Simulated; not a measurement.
# NH (triplet): from Hartree-Fock to the top rungs at distance N1–H2 = 1.294 Å, aug-cc-pVDZ, part 2 of 2

Gaussian basis; aug-cc-pVDZ, core rule «outside noble gas», up to 1 orbitals frozen.

**10. CASSCF and NEVPT2, 4 electrons in 4 orbitals**

Contents of in.yaml:

```yaml
crystal:
  periodic: [false, false, false]
  atoms:
    - {symbol: N, position_ang: [0.000000, 0.000000, 0.000000]}
    - {symbol: H, position_ang: [0.000000, 0.000000, 1.294000]}
basis:
  gaussian: {orbitals: aug-cc-pVDZ}
magnetization: {spin_polarized: false, initial_magnetization: 2}
correlation: {method: sc_nevpt2, electrons: outside_noble_gas, active_space: {window: {electrons: 4, orbitals: 4}}}
```

Launch:

```sh
$ dft run in.yaml --threads 1 --pin off --events-out ev --progress --plain --max-ram 2393MiB
```

Output:

```text
Functional definition: HF
  name "HF"
  cite "Fock, Z. Phys. 61, 126 (1930) doi:10.1007/BF01340294"
  parent pbe
  exchange = exact_x
  correlation = 0
315 factors; integrals over basis functions are off by at most 9.5e-4 eV
mean field evaluation 1: about -1494.2638 eV, gradient 8.0e0 eV
mean field evaluation 2: about -1494.2637 eV, gradient 8.0e0 eV
mean field evaluation 4: about -1494.7182 eV, gradient 1.1e0 eV
mean field evaluation 8: about -1494.7295 eV, gradient 1.8e-5 eV
mean field -1494.72954370 eV, -54.9302975671 hartree, gradient 8.9e-7 eV, S^2 2.000000; 0 other end points of the search recorded, 0 dependent functions left out
reference -1494.72954370 eV, -54.9302975671 hartree; 5, 3 occupied and 27, 29 virtual orbitals, 315 factors
state -1495.72479249 eV, -54.9668722854 hartree
state -1495.72479249 eV, -54.9668722854 hartree; corrected -1498.32194842 eV, -55.0623160055 hartree
Total energy: -1498.32194842 eV, -55.0623160055 hartree
```

Wall time 0.3 s (1 thread of Arm Neoverse N1, shared host).

From the report: 10 determinants; active occupations 1.93, 1.00, 1.00, 0.07.

**11. CASSCF and MRCISD+Q, 6 electrons in 5 orbitals**

Contents of in.yaml:

```yaml
crystal:
  periodic: [false, false, false]
  atoms:
    - {symbol: N, position_ang: [0.000000, 0.000000, 0.000000]}
    - {symbol: H, position_ang: [0.000000, 0.000000, 1.294000]}
basis:
  gaussian: {orbitals: aug-cc-pVDZ}
magnetization: {spin_polarized: false, initial_magnetization: 2}
correlation: {method: fic_mrcisd_q, electrons: outside_noble_gas, active_space: {window: {electrons: 6, orbitals: 5}, shells: [{species: H, l: s, shell: 1}, {species: "N", l: s, shell: 2}, {species: "N", l: p, shell: 2}]}}
```

Same command.

Output, shortened:

```text
Functional definition: HF
  name "HF"
  cite "Fock, Z. Phys. 61, 126 (1930) doi:10.1007/BF01340294"
  parent pbe
[...]
512 factors; integrals over basis functions are off by at most 1.3e-7 eV
[...]
mean field -1494.72954422 eV, -54.9302975859 hartree, gradient 8.9e-7 eV, S^2 2.000000; 0 other end points of the search recorded, 0 dependent functions left out
reference -1494.72954422 eV, -54.9302975859 hartree; 5, 3 occupied and 27, 29 virtual orbitals, 512 factors
state -1495.78948448 eV, -54.9692496721 hartree
contracted CI cycle   1: correlation 0.00000000 eV, 0.0000000000 hartree, residual 1.58e1 eV
contracted CI cycle   2: correlation -2.89103427 eV, -0.1062435498 hartree, residual 2.52e0 eV
contracted CI cycle   3: correlation -2.96917782 eV, -0.1091152722 hartree, residual 5.05e-1 eV
contracted CI cycle   4: correlation -2.97330719 eV, -0.1092670237 hartree, residual 1.28e-1 eV
contracted CI cycle   5: correlation -2.97356193 eV, -0.1092763855 hartree, residual 2.85e-2 eV
contracted CI cycle   6: correlation -2.97357348 eV, -0.1092768099 hartree, residual 6.25e-3 eV
contracted CI cycle   7: correlation -2.97357404 eV, -0.1092768305 hartree, residual 1.29e-3 eV
contracted CI cycle   8: correlation -2.97357407 eV, -0.1092768314 hartree, residual 3.07e-4 eV
state -1495.78948448 eV, -54.9692496721 hartree; corrected -1498.89270367 eV, -55.0832908738 hartree
Total energy: -1498.89270367 eV, -55.0832908738 hartree
Checks for a lower state left out: starts, orbital_swaps
```

It took 0.72 s on 1 thread of Arm Neoverse N1, shared host.

From the report: 24 determinants; active occupations 2.00, 1.93, 1.00, 1.00, 0.07.

**12. CASSCF and NEVPT4(SD), 6 electrons in 5 orbitals**

Contents of in.yaml:

```yaml
crystal:
  periodic: [false, false, false]
  atoms:
    - {symbol: N, position_ang: [0.000000, 0.000000, 0.000000]}
    - {symbol: H, position_ang: [0.000000, 0.000000, 1.294000]}
basis:
  gaussian: {orbitals: aug-cc-pVDZ}
magnetization: {spin_polarized: false, initial_magnetization: 2}
correlation: {method: fic_nevpt4_sd, electrons: outside_noble_gas, active_space: {window: {electrons: 6, orbitals: 5}, shells: [{species: H, l: s, shell: 1}, {species: "N", l: s, shell: 2}, {species: "N", l: p, shell: 2}]}}
```

The command is unchanged.

Output:

```text
Functional definition: HF
  name "HF"
  cite "Fock, Z. Phys. 61, 126 (1930) doi:10.1007/BF01340294"
  parent pbe
  exchange = exact_x
  correlation = 0
512 factors; integrals over basis functions are off by at most 1.3e-7 eV
mean field evaluation 1: about -1494.2638 eV, gradient 8.0e0 eV
mean field evaluation 2: about -1494.2637 eV, gradient 8.0e0 eV
mean field evaluation 4: about -1494.7182 eV, gradient 1.1e0 eV
mean field evaluation 8: about -1494.7295 eV, gradient 1.8e-5 eV
mean field -1494.72954422 eV, -54.9302975859 hartree, gradient 8.9e-7 eV, S^2 2.000000; 0 other end points of the search recorded, 0 dependent functions left out
reference -1494.72954422 eV, -54.9302975859 hartree; 5, 3 occupied and 27, 29 virtual orbitals, 512 factors
state -1495.78948448 eV, -54.9692496721 hartree
state -1495.78948448 eV, -54.9692496721 hartree; corrected -1498.84432397 eV, -55.0815129529 hartree
Total energy: -1498.84432397 eV, -55.0815129529 hartree
Checks for a lower state left out: starts, orbital_swaps
```

It took 0.69 s on 1 thread of Arm Neoverse N1, shared host.

From the report: 24 determinants; active occupations 2.00, 1.93, 1.00, 1.00, 0.07.

**13. CASSCF and NEVPT2, 6 electrons in 5 orbitals**

Contents of in.yaml:

```yaml
crystal:
  periodic: [false, false, false]
  atoms:
    - {symbol: N, position_ang: [0.000000, 0.000000, 0.000000]}
    - {symbol: H, position_ang: [0.000000, 0.000000, 1.294000]}
basis:
  gaussian: {orbitals: aug-cc-pVDZ}
magnetization: {spin_polarized: false, initial_magnetization: 2}
correlation: {method: sc_nevpt2, electrons: outside_noble_gas, active_space: {window: {electrons: 6, orbitals: 5}, shells: [{species: H, l: s, shell: 1}, {species: "N", l: s, shell: 2}, {species: "N", l: p, shell: 2}]}}
```

The command is unchanged.

Output:

```text
Functional definition: HF
  name "HF"
  cite "Fock, Z. Phys. 61, 126 (1930) doi:10.1007/BF01340294"
  parent pbe
  exchange = exact_x
  correlation = 0
512 factors; integrals over basis functions are off by at most 1.3e-7 eV
mean field evaluation 1: about -1494.2638 eV, gradient 8.0e0 eV
mean field evaluation 2: about -1494.2637 eV, gradient 8.0e0 eV
mean field evaluation 4: about -1494.7182 eV, gradient 1.1e0 eV
mean field evaluation 8: about -1494.7295 eV, gradient 1.8e-5 eV
mean field -1494.72954422 eV, -54.9302975859 hartree, gradient 8.9e-7 eV, S^2 2.000000; 0 other end points of the search recorded, 0 dependent functions left out
reference -1494.72954422 eV, -54.9302975859 hartree; 5, 3 occupied and 27, 29 virtual orbitals, 512 factors
state -1495.78948448 eV, -54.9692496721 hartree
state -1495.78948448 eV, -54.9692496721 hartree; corrected -1498.27252105 eV, -55.0604995829 hartree
Total energy: -1498.27252105 eV, -55.0604995829 hartree
Checks for a lower state left out: starts, orbital_swaps
```

Wall time 0.36 s (1 thread of Arm Neoverse N1, shared host).

From the report: 24 determinants; active occupations 2.00, 1.93, 1.00, 1.00, 0.07.

**14. Full CI**

Contents of in.yaml:

```yaml
crystal:
  periodic: [false, false, false]
  atoms:
    - {symbol: N, position_ang: [0.000000, 0.000000, 0.000000]}
    - {symbol: H, position_ang: [0.000000, 0.000000, 1.294000]}
basis:
  gaussian: {orbitals: aug-cc-pVDZ}
magnetization: {spin_polarized: false, initial_magnetization: 2}
correlation: {method: fci, electrons: outside_noble_gas}
```

The command is unchanged.

Output:

```text
Functional definition: HF
  name "HF"
  cite "Fock, Z. Phys. 61, 126 (1930) doi:10.1007/BF01340294"
  parent pbe
  exchange = exact_x
  correlation = 0
512 factors; integrals over basis functions are off by at most 1.3e-7 eV
mean field evaluation 1: about -1494.2638 eV, gradient 8.0e0 eV
mean field evaluation 2: about -1494.2637 eV, gradient 8.0e0 eV
mean field evaluation 4: about -1494.7182 eV, gradient 1.1e0 eV
mean field evaluation 8: about -1494.7295 eV, gradient 1.8e-5 eV
mean field -1494.72954422 eV, -54.9302975859 hartree, gradient 8.9e-7 eV, S^2 2.000000; 0 other end points of the search recorded, 0 dependent functions left out
mean field evaluation 16: about -1494.9701 eV, gradient 9.0e-1 eV
1 core orbitals not correlated: weight in the atoms' cores, before any rotation towards them, 1.000 or more for the frozen orbitals, at most 0.000 for the correlated occupied ones
reference -1494.72954422 eV, -54.9302975859 hartree; 4, 2 occupied and 27, 29 virtual orbitals, 512 factors
state -1498.89212137 eV, -55.0832694749 hartree
Total energy: -1498.89212137 eV, -55.0832694749 hartree
```

Run time: 72 s. Hardware: 1 thread of Arm Neoverse N1, shared host; peak memory 0.56 GiB.

From the report: 5,037,396 determinants, symmetry A2.

**15. Natural occupations**

Natural occupations of the FCI state about the gap (report; correlated orbitals 1 to 10): 1.964, 1.918, 0.991, 0.991, 0.070, 0.013, 0.009, 0.009, 0.006, 0.005. The count of effectively unpaired electrons, Σ n²(2 − n)², is 2.05; a single determinant of this spin has 2.

**16. Misses and costs**

The yardstick is full CI for this spin, exact in this basis with these frozen cores. Rows without a time come out of other runs: HF, MP2 and CCSD of CCSD(T), CCSDT of CCSDT(Q), CASSCF and MRCISD of the multireference runs.

Differences are taken before rounding.

```tsv
method	energy from the lowest RHF (kcal/mol)	from FCI (kcal/mol)	time
RHF	0.00	+95.99	
UHF	-6.05	+89.95	
RMP2	-78.00	+17.99	
UMP2	-77.52	+18.47	
CISD	-90.94	+5.05	1.1 s
RCCSD	-93.32	+2.67	
UCCSD	-93.46	+2.53	
RCCSD(T)	-95.45	+0.54	0.54 s
UCCSD(T)	-95.48	+0.51	0.6 s
BCCD(T)	-95.44	+0.55	0.78 s
RCCSDT	-95.87	+0.13	
UCCSDT	-95.90	+0.09	
RCCSDT(Q)	-95.99	0.00	4.9 s
UCCSDT(Q)	-96.02	-0.03	5 s
CASSCF pair	-22.95	+73.04	
NEVPT2 pair	-82.84	+13.15	0.3 s
MRCISD pair	-92.87	+3.12	
MRCISD+Q pair	-96.02	-0.03	0.69 s
CASSCF valence	-24.44	+71.55	
NEVPT2 valence	-81.70	+14.29	0.36 s
NEVPT4(SD) valence	-94.89	+1.10	0.69 s
MRCISD valence	-93.02	+2.98	
MRCISD+Q valence	-96.00	-0.01	0.72 s
FCI	-95.99	0	72 s
```

Among the levels timed on like hardware and quicker than the yardstick, those that no quicker one beats, quickest first: NEVPT2 pair (0.3 s, +13.15 kcal/mol); RCCSD(T) (0.54 s, +0.54 kcal/mol); UCCSD(T) (0.6 s, +0.51 kcal/mol); MRCISD+Q pair (0.69 s, -0.03 kcal/mol); MRCISD+Q valence (0.72 s, -0.01 kcal/mol); RCCSDT(Q) (4.9 s, 0.00 kcal/mol). Runs this short are mostly start-up, so their order is noise.

**17. Results**

This closing draws on all 2 parts.

| quantity | value |
| --- | --- |
| FCI below the RHF energy | -4.1626 eV |
| RMP2 from FCI | +17.99 kcal/mol |
| UMP2 from FCI | +18.47 kcal/mol |
| RCCSD from FCI | +2.67 kcal/mol |
| RCCSD(T) from FCI | +0.54 kcal/mol |
| UCCSD(T) from FCI | +0.51 kcal/mol |
| RCCSDT(Q) from FCI | 0.00 kcal/mol |
| UCCSDT(Q) from FCI | -0.03 kcal/mol |
| NEVPT2 pair from FCI | +13.15 kcal/mol |
| MRCISD+Q pair from FCI | -0.03 kcal/mol |
| NEVPT2 valence from FCI | +14.29 kcal/mol |
| levels within 1 kcal/mol (43 meV) | RCCSD(T), UCCSD(T), BCCD(T), RCCSDT, UCCSDT, RCCSDT(Q), UCCSDT(Q), MRCISD+Q pair, MRCISD+Q valence |
| T1 diagnostic | 0.027 |
| effectively unpaired electrons | 2.05 |

In words: RCCSD(T) misses by +0.54 kcal/mol, 0.6 % of the correlation energy. One determinant dominates. Of the multireference levels listed MRCISD+Q valence comes nearest in total energy (-0.01 kcal/mol), which doesn't show that its space is the better one. These misses are within one basis, not against nature; the frozen cores of restricted and unrestricted runs differ, which can shift their rows.
